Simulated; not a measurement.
According to DFT-r²SCAN with PAW potentials, ZnCu₂SnS₄ in the tetragonal phase (I-4; Pearson symbol tI16) relaxes to a = 5.414 Å, c = 10.821 Å. Cu on 2a has 4 nearest neighbours from 2.30 Å (tetrahedral); Cu on 2c has 4 nearest neighbours from 2.30 Å (tetrahedral); Zn has 4 nearest neighbours from 2.34 Å (tetrahedral); Sn has 4 nearest neighbours from 2.44 Å (tetrahedral). Against the elements it lies at -0.57 eV/atom, with no fitted shifts.

The Kohn–Sham gap is 0.47 eV (direct). The valence maximum lies at Γ and the conduction minimum at Γ. HSE06 on the same cell gives 1.31 eV. Gap from r²SCAN with spin–orbit coupling: 0.47 eV. Electrons at the band edge weigh 0.11 mₑ (isotropic). The hole mass is 0.12, 0.81, 0.81 mₑ (principal values).

An equation-of-state fit gives a bulk modulus of 77.1 GPa. Bader charges are Cu +0.54, Zn +0.94, Sn +1.53, S -0.89 e.

Measured, for comparison: c (Å) 10.871 [temperature not stated; as given in S. Poyyapakkam Ramkumar, Y. Gillet, A. Miglio et al., Physical review. B. (2016), arXiv:1610.05678] against 10.821. The calculation is for a static lattice.

The cell was relaxed with r²SCAN under the symmetry of its start. The run is not spin-polarised. The references are the lowest solids computed at this level, not always the standard phases. Scalar-relativistic: spin–orbit coupling is off unless named, which matters more the heavier the elements.

Potentials: the later of the program's two PAW sets.
